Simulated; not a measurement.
# AlSiHS (triplet): one geometry, many settings

What do other methods and options give for AlSiHS (triplet) at this geometry, and how long do they take?

Method: the settings change from run to run; program: unnamed code, Gaussian basis.

20 further runs of the same task are left out: 7 that didn't finish, 13 set aside as unsound or not needed. Runs told in other sessions of the task aren't counted.

**1. The system**

The geometry is a PBE0/def2-TZVP stationary point (not a proven minimum).

4 atoms, charge 0, spin multiplicity 3.

Atoms are counted from 1 here; the program's logs count them from 0.

Bond lengths: S1–Al2 2.199 Å, S1–H4 1.347 Å, Al2–Si3 2.346 Å. Angles: Al2–S1–H4 91.0°, S1–Al2–Si3 178.7°.

**2. MRCISD+Q(relaxed)(6,5)/6-31G**

Input file in.yaml:

```yaml
crystal:
  periodic: [false, false, false]
  atoms:
    - {symbol: S, position_ang: [-0.000005, -0.373242, 1.669500]}
    - {symbol: Al, position_ang: [0.000013, -0.307465, -0.528629]}
    - {symbol: Si, position_ang: [-0.000005, -0.291203, -2.875005]}
    - {symbol: H, position_ang: [-0.000003, 0.971910, 1.734134]}
basis:
  gaussian: {orbitals: 6-31G}
magnetization: {spin_polarized: false, initial_magnetization: 2}
correlation: {method: fic_mrcisd_q_relaxed, electrons: outside_noble_gas, active_space: {window: {electrons: 6, orbitals: 5}}}
scf: {lower_state_search: light}
```

Started as:

```
$ dft run in.yaml --threads 1 --pin off --events-out ev --progress --plain --max-ram 2393MiB
```

The log of the run, cut to the lines that bear on the results:

```text
Functional definition: HF
  name "HF"
  cite "Fock, Z. Phys. 61, 126 (1930) doi:10.1007/BF01340294"
  parent pbe
[...]
450 factors; integrals over basis functions are off by at most 2.9e-4 eV
[...]
mean field -25274.40066192 eV, -928.8170927215 hartree, gradient 1.8e-6 eV, S^2 2.000000; 1 other end points of the search recorded, 0 dependent functions left out
reference -25274.40066192 eV, -928.8170927215 hartree; 23, 21 occupied and 18, 20 virtual orbitals, 450 factors
state -25274.92026822 eV, -928.8361879010 hartree
contracted CI cycle   1: correlation 0.00000000 eV, 0.0000000000 hartree, residual 1.06e1 eV
contracted CI cycle   2: correlation -2.86440039 eV, -0.1052647727 hartree, residual 2.18e0 eV
contracted CI cycle   3: correlation -3.01462832 eV, -0.1107855474 hartree, residual 7.76e-1 eV
contracted CI cycle   4: correlation -3.03254104 eV, -0.1114438276 hartree, residual 3.00e-1 eV
contracted CI cycle   5: correlation -3.03482053 eV, -0.1115275975 hartree, residual 1.26e-1 eV
contracted CI cycle   6: correlation -3.03526678 eV, -0.1115439968 hartree, residual 4.73e-2 eV
contracted CI cycle   7: correlation -3.03533158 eV, -0.1115463780 hartree, residual 1.88e-2 eV
contracted CI cycle   8: correlation -3.03534253 eV, -0.1115467805 hartree, residual 7.56e-3 eV
contracted CI cycle   9: correlation -3.03534424 eV, -0.1115468433 hartree, residual 3.44e-3 eV
contracted CI cycle  10: correlation -3.03534458 eV, -0.1115468557 hartree, residual 1.38e-3 eV
state -25274.92026822 eV, -928.8361879010 hartree; corrected -25278.28529353 eV, -928.9598503002 hartree
state -25274.74886803 eV, -928.8298890599 hartree
contracted CI cycle   1: correlation 0.00000000 eV, 0.0000000000 hartree, residual 1.13e1 eV
contracted CI cycle   2: correlation -3.02210307 eV, -0.1110602394 hartree, residual 2.20e0 eV
contracted CI cycle   3: correlation -3.18183302 eV, -0.1169302068 hartree, residual 7.51e-1 eV
contracted CI cycle   4: correlation -3.19981830 eV, -0.1175911537 hartree, residual 2.60e-1 eV
contracted CI cycle   5: correlation -3.20222901 eV, -0.1176797457 hartree, residual 1.04e-1 eV
contracted CI cycle   6: correlation -3.20266618 eV, -0.1176958112 hartree, residual 4.52e-2 eV
contracted CI cycle   7: correlation -3.20274377 eV, -0.1176986625 hartree, residual 1.95e-2 eV
contracted CI cycle   8: correlation -3.20275915 eV, -0.1176992280 hartree, residual 8.68e-3 eV
contracted CI cycle   9: correlation -3.20276184 eV, -0.1176993266 hartree, residual 3.31e-3 eV
contracted CI cycle  10: correlation -3.20276219 eV, -0.1176993396 hartree, residual 1.16e-3 eV
contracted CI cycle  11: correlation -3.20276224 eV, -0.1176993413 hartree, residual 4.11e-4 eV
state -25274.74886803 eV, -928.8298890599 hartree; corrected -25278.29534774 eV, -928.9602197856 hartree
state -25274.74886803 eV, -928.8298890599 hartree; corrected -25278.29534774 eV, -928.9602197856 hartree
WARN: the results are in doubt because another end's mean lies 0.171 eV lower, and its corrected mean 0.010 eV higher
Total energy: -25278.29534774 eV, -928.9602197856 hartree
In doubt: another end's mean lies 0.171 eV lower, and its corrected mean 0.010 eV higher
```

It took 4.4 s on 1 thread of Arm Neoverse V1, shared host.

From the report: 100 determinants; active occupations 1.99, 1.96, 1.00, 1.00, 0.05. Mind the lines of doubt at the end of the log.

**3. HF (ROHF)/STO-3G**

Input file in.yaml:

```yaml
crystal:
  periodic: [false, false, false]
  atoms:
    - {symbol: S, position_ang: [-0.000005, -0.373242, 1.669500]}
    - {symbol: Al, position_ang: [0.000013, -0.307465, -0.528629]}
    - {symbol: Si, position_ang: [-0.000005, -0.291203, -2.875005]}
    - {symbol: H, position_ang: [-0.000003, 0.971910, 1.734134]}
basis:
  gaussian: {orbitals: STO-3G, point_charges: [{charge: 0.50, position_ang: [3.620, -0.383, 0.939]}]}
magnetization: {spin_polarized: false, initial_magnetization: 2}
hamiltonian: {xc: hf}
scf: {lower_state_search: full}
output: {orbitals: {seedname: orbitals}}
```

Launched as before.

The log of the run:

```text
Functional definition: HF
  name "HF"
  cite "Fock, Z. Phys. 61, 126 (1930) doi:10.1007/BF01340294"
  parent pbe
  exchange = exact_x
  correlation = 0
295 factors; integrals over basis functions are off by at most 1.0e-4 eV
mean field evaluation 1: about -24985.3777 eV, gradient 1.8e1 eV
mean field evaluation 2: about -24985.3939 eV, gradient 1.8e1 eV
mean field evaluation 4: about -24986.7776 eV, gradient 2.4e0 eV
mean field evaluation 8: about -24986.8121 eV, gradient 7.8e-5 eV
mean field evaluation 16: about -24974.7647 eV, gradient 3.4e1 eV
mean field evaluation 32: about -24924.0818 eV, gradient 1.0e2 eV
mean field evaluation 64: about -24947.1447 eV, gradient 5.1e1 eV
mean field evaluation 96: about -24984.7451 eV, gradient 2.7e0 eV
mean field -24986.81152847 eV, -918.2483870022 hartree, gradient 1.7e-5 eV, S^2 2.000000; 6 other end points of the search recorded, 0 dependent functions left out
reference -24986.81152847 eV, -918.2483870022 hartree; 23, 21 occupied and 5, 7 virtual orbitals, 295 factors
Total energy: -24986.81152847 eV, -918.2483870022 hartree
```

Wall time 0.57 s (1 thread of Arm Neoverse V1, shared host).

**4. CCSD(T) on ROHF/6-31G**

Edit in.yaml of step 3 so:

```diff
@@ -8,6 +8,4 @@
 basis:
-  gaussian: {orbitals: STO-3G, point_charges: [{charge: 0.50, position_ang: [3.620, -0.383, 0.939]}]}
+  gaussian: {orbitals: 6-31G}
 magnetization: {spin_polarized: false, initial_magnetization: 2}
-hamiltonian: {xc: hf}
-scf: {lower_state_search: full}
-output: {orbitals: {seedname: orbitals}}
+correlation: {method: ccsd_t, electrons: valence}
```

Same command.

The log of the run, cut to the lines that bear on the results:

```text
Functional definition: HF
  name "HF"
  cite "Fock, Z. Phys. 61, 126 (1930) doi:10.1007/BF01340294"
  parent pbe
[...]
450 factors; integrals over basis functions are off by at most 2.9e-4 eV
[...]
mean field -25274.40066192 eV, -928.8170927215 hartree, gradient 1.8e-6 eV, S^2 2.000000; 4 other end points of the search recorded, 0 dependent functions left out
[...]
determinant -25274.40066192 eV, -928.8170927215 hartree, with singles and doubles -25278.18250422 eV, -928.9560728627 hartree
determinant -25272.45499234 eV, -928.7455906834 hartree, with singles and doubles -25276.61964145 eV, -928.8986387152 hartree
determinant -25272.28571707 eV, -928.7393699317 hartree, with singles and doubles -25276.37381942 eV, -928.8896049221 hartree
determinant -25272.11948821 eV, -928.7332611338 hartree, with singles and doubles -25275.68558221 eV, -928.8643126711 hartree
15 core orbitals not correlated: weight in the atoms' cores, before any rotation towards them, 1.000 or more for the frozen orbitals, at most 0.000 for the correlated occupied ones
reference -25274.40066192 eV, -928.8170927215 hartree; 8, 6 occupied and 18, 20 virtual orbitals, 450 factors
second order -3.01049807 eV of doubles, -0.02816396 eV of singles
cycle   1  -3.78208295 eV  change   -2.4e-4 eV  update   1.0e-3
[...]
cycle   7  -3.78213595 eV  change    4.1e-6 eV  update   1.0e-5
perturbative correction -0.12097720 eV, -0.0044458302 hartree
Total energy: -25278.30377507 eV, -928.9605294843 hartree
```

Run time: 2.6 s. Hardware: 1 thread of Arm Neoverse V1, shared host.

From the report: correlation -3.9031 eV; T1 0.027; largest double amplitude 0.06.

**5. MRCISD+Q(4,3)/6-31G**

Edit in.yaml of step 4 so:

```diff
@@ -10,2 +10,2 @@
 magnetization: {spin_polarized: false, initial_magnetization: 2}
-correlation: {method: ccsd_t, electrons: valence}
+correlation: {method: fic_mrcisd_q, electrons: outside_noble_gas, active_space: {window: {electrons: 4, orbitals: 3}}}
```

Same command.

The log of the run, cut to the lines that bear on the results:

```text
Functional definition: HF
  name "HF"
  cite "Fock, Z. Phys. 61, 126 (1930) doi:10.1007/BF01340294"
  parent pbe
[...]
450 factors; integrals over basis functions are off by at most 2.9e-4 eV
[...]
mean field -25274.40066192 eV, -928.8170927215 hartree, gradient 1.8e-6 eV, S^2 2.000000; 1 other end points of the search recorded, 0 dependent functions left out
reference -25274.40066192 eV, -928.8170927215 hartree; 23, 21 occupied and 18, 20 virtual orbitals, 450 factors
state -25274.40066192 eV, -928.8170927215 hartree
contracted CI cycle   1: correlation 0.00000000 eV, 0.0000000000 hartree, residual 1.17e1 eV
contracted CI cycle   2: correlation -3.29891251 eV, -0.1212327987 hartree, residual 2.09e0 eV
contracted CI cycle   3: correlation -3.44986681 eV, -0.1267802667 hartree, residual 6.90e-1 eV
contracted CI cycle   4: correlation -3.46703352 eV, -0.1274111317 hartree, residual 2.41e-1 eV
contracted CI cycle   5: correlation -3.46909647 eV, -0.1274869439 hartree, residual 8.04e-2 eV
contracted CI cycle   6: correlation -3.46929846 eV, -0.1274943667 hartree, residual 2.72e-2 eV
contracted CI cycle   7: correlation -3.46932324 eV, -0.1274952776 hartree, residual 9.23e-3 eV
contracted CI cycle   8: correlation -3.46932626 eV, -0.1274953884 hartree, residual 3.65e-3 eV
contracted CI cycle   9: correlation -3.46932670 eV, -0.1274954047 hartree, residual 1.25e-3 eV
state -25274.40066192 eV, -928.8170927215 hartree; corrected -25278.26966665 eV, -928.9592760229 hartree
WARN: 1 active orbitals are nearly empty or full. The corrections depend on them more than the energy does, and are more stable in an active space without them
Total energy: -25278.26966665 eV, -928.9592760229 hartree
```

It took 1.8 s on 1 thread of Arm Neoverse V1, shared host.

From the report: 9 determinants; active occupations 2.00, 1.00, 1.00. The report marks this result as in doubt.

**6. CISD/cc-pVDZ**

Edit in.yaml of step 5 so:

```diff
@@ -8,4 +8,6 @@
 basis:
-  gaussian: {orbitals: 6-31G}
+  gaussian: {orbitals: cc-pVDZ}
 magnetization: {spin_polarized: false, initial_magnetization: 2}
-correlation: {method: fic_mrcisd_q, electrons: outside_noble_gas, active_space: {window: {electrons: 4, orbitals: 3}}}
+hamiltonian: {pseudopotentials: {relativity: scalar}}
+correlation: {active_space: {ras: {orbitals: [6, 2, 36], electrons: 14, max_holes: 2, max_particles: 2}, fixed_orbitals: true}}
+output: {forces: true}
```

The command is unchanged.

The log of the run, cut to the lines that bear on the results:

```text
Functional definition: HF
  name "HF"
  cite "Fock, Z. Phys. 61, 126 (1930) doi:10.1007/BF01340294"
  parent pbe
[...]
605 factors; integrals over basis functions are off by at most 8.2e-4 eV
[...]
mean field -25329.39701049 eV, -930.8381712534 hartree, gradient 8.5e-6 eV, S^2 2.000000; 0 other end points of the search recorded, 0 dependent functions left out
reference -25329.39701049 eV, -930.8381712534 hartree; 23, 21 occupied and 36, 38 virtual orbitals, 605 factors
state -25336.32387525 eV, -931.0927288382 hartree
[...]
Total energy: -25336.32387525 eV, -931.0927288382 hartree
Relativity: scalar
Atom 0 at    -0.000005    -0.373242     1.669500 Å, force     0.000003    -0.119003     0.274127 eV/Å
Atom 1 at     0.000013    -0.307465    -0.528629 Å, force    -0.000006    -0.024339    -0.014279 eV/Å
Atom 2 at    -0.000005    -0.291203    -2.875005 Å, force     0.000003     0.009357    -0.293012 eV/Å
Atom 3 at    -0.000003     0.971910     1.734134 Å, force    -0.000000     0.133984     0.033164 eV/Å
Dipole moment:     0.000006     0.169527     0.367211 e Å
```

It took 13 s on 1 thread of Arm Neoverse V1, shared host.

From the report: 403,696 determinants.

**7. BCCD(T) on ROHF/cc-pVDZ**

Edit in.yaml of step 6 so:

```diff
@@ -10,4 +10,4 @@
 magnetization: {spin_polarized: false, initial_magnetization: 2}
-hamiltonian: {pseudopotentials: {relativity: scalar}}
-correlation: {active_space: {ras: {orbitals: [6, 2, 36], electrons: 14, max_holes: 2, max_particles: 2}, fixed_orbitals: true}}
+correlation: {method: bccd_t, electrons: outside_noble_gas, diis_vectors: 2}
+accuracy: high
 output: {forces: true}
```

Launched as before.

The log of the run, cut to the lines that bear on the results:

```text
Functional definition: HF
  name "HF"
  cite "Fock, Z. Phys. 61, 126 (1930) doi:10.1007/BF01340294"
  parent pbe
[...]
1224 factors; integrals over basis functions are off by at most 3.6e-9 eV
[...]
mean field -25277.74968309 eV, -928.9401669793 hartree, gradient 3.2e-8 eV, S^2 2.000000; 3 other end points of the search recorded, 0 dependent functions left out
determinant -25277.74968309 eV, -928.9401669793 hartree, with singles and doubles -25285.56666617 eV, -929.2274358089 hartree
determinant -25275.68903907 eV, -928.8644397085 hartree, with singles and doubles -25283.69409225 eV, -929.1586199869 hartree
determinant -25275.54194153 eV, -928.8590339736 hartree, with singles and doubles -25283.51321027 eV, -929.1519726966 hartree
determinant -25275.09225279 eV, -928.8425082173 hartree, with singles and doubles -25282.80756655 eV, -929.1260407683 hartree
15 core orbitals not correlated: weight in the atoms' cores, before any rotation towards them, 1.000 or more for the frozen orbitals, at most 0.000 for the correlated occupied ones
reference -25277.74968309 eV, -928.9401669793 hartree; 8, 6 occupied and 36, 38 virtual orbitals, 1224 factors
second order -6.71276304 eV of doubles, -0.05380324 eV of singles
cycle   1  -7.80697535 eV  change    1.0e-2 eV  update   1.1e-2
[...]
cycle  36  -7.80503484 eV  change   4.2e-10 eV  update   1.3e-9
perturbative correction -0.31772741 eV, -0.0116762668 hartree
[...]
Total energy: -25285.87244534 eV, -929.2386729862 hartree
Atom 0 at    -0.000005    -0.373242     1.669500 Å, force    -0.000000    -0.344558     0.449306 eV/Å
Atom 1 at     0.000013    -0.307465    -0.528629 Å, force    -0.000000     0.004256     0.018050 eV/Å
Atom 2 at    -0.000005    -0.291203    -2.875005 Å, force     0.000000     0.006217    -0.484092 eV/Å
Atom 3 at    -0.000003     0.971910     1.734134 Å, force     0.000001     0.334085     0.016736 eV/Å
Dipole moment:     0.000005     0.166651     0.323191 e Å
```

It took 42 s on 1 thread of Arm Neoverse V1, shared host; peak memory 0.47 GiB.

From the report: correlation -8.1228 eV; largest double amplitude 0.06.

**8. All runs side by side**

Where basis and cores are those of an earlier UCCSDT(Q)/cc-pVDZ run (-25285.9493 eV), and the records show the same count of frozen orbitals and kind of state, the miss against it is given; a blank cell means that this couldn't be shown. † marks a result that the program doubts.

```
                                   level         correlated  functions  energy (eV)  from UCCSDT(Q) (meV)    time
          MRCISD+Q(relaxed)(6,5)/6-31G †  outside noble gas         41  -25278.2953                         4.4 s
HF (ROHF)/STO-3G (beside a point charge)                            28  -24986.8115                        0.57 s
                   CCSD(T) on ROHF/6-31G            valence         41  -25278.3038                         2.6 s
                   MRCISD+Q(4,3)/6-31G †  outside noble gas         41  -25278.2697                         1.8 s
           CISD/cc-pVDZ (relativity set)  outside noble gas         59  -25336.3239                          13 s
                 BCCD(T) on ROHF/cc-pVDZ  outside noble gas         59  -25285.8724                  76.8    42 s
```

**9. Results**

| quantity | value |
| --- | --- |
| runs | 6 |
| quickest | HF (ROHF)/STO-3G (beside a point charge), 0.57 s |
| slowest | BCCD(T) on ROHF/cc-pVDZ, 42 s |

**Reading.** Total energies in different bases, with other cores or another treatment of relativity can't be set against each other. BCCD(T) on ROHF/cc-pVDZ took 74 times as long as HF (ROHF)/STO-3G (beside a point charge); the jobs differ in more than the method.
